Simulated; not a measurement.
Species: SO$_{2}$, charge 0, singlet. SO2 (SMILES O=S=O).
B3LYP-D3(BJ)/def2-TZVP minimum from the program:
```
S
O 1 1.4386
O 1 1.4386 2 118.87
```
Charge 0, spin multiplicity 1.

Wanted: enthalpy of formation at 298 K (by atomisation, with harmonic B3LYP-D3(BJ) thermal terms and the atoms' measured values of the G2/97 table; no spin-orbit terms), in kcal/mol. Open shells are spin-unrestricted; no spin-orbit coupling. CBS(X,Y): correlation extrapolated as X^-3, Hartree-Fock from the larger set (Q,5: extrapolated as (X+1)exp(-9√X)). A bracket is a step between two methods taken in the basis named. Functionals run without relativity, which enters their misses. Double hybrids freeze cores in their MP2 part. 'core' is core correlation in cc-pwCVTZ (1s frozen past Ne), 'X2C' scalar relativity in cc-pVTZ-DK, both at CCSD(T). The restricted determinant of O2S (O=S=O, singlet) is unstable towards broken spin symmetry in at least one set run.

Measured: -71.0 kcal/mol, -297.1 kJ/mol (G2/97 table in ASE (Curtiss et al.)); atomic spin-orbit terms, which the calculations lack, would raise the computed values.

Problem. What does PBE/def2-TZVPD give here, and how do the other levels compare?

Solution. PBE gives -91.5 kcal/mol, 20.5 kcal/mol below it. Errors of the others: PBE0/def2-TZVPD 6.5; B2PLYP/def2-TZVPD 4.5; CCSD(T)/CBS(cc-pV(Q+d)Z,cc-pV(5+d)Z) + core + X2C -1.1; CCSD(T)/CBS(cc-pV(Q+d)Z,cc-pV(5+d)Z) + [CCSDT(Q) - CCSD(T)]/cc-pV(T+d)Z + core + X2C -1.9 kcal/mol. Nearer than PBE: PBE0/def2-TZVPD, B2PLYP/def2-TZVPD, CCSD(T)/CBS(cc-pV(Q+d)Z,cc-pV(5+d)Z) + core + X2C, CCSD(T)/CBS(cc-pV(Q+d)Z,cc-pV(5+d)Z) + [CCSDT(Q) - CCSD(T)]/cc-pV(T+d)Z + core + X2C.
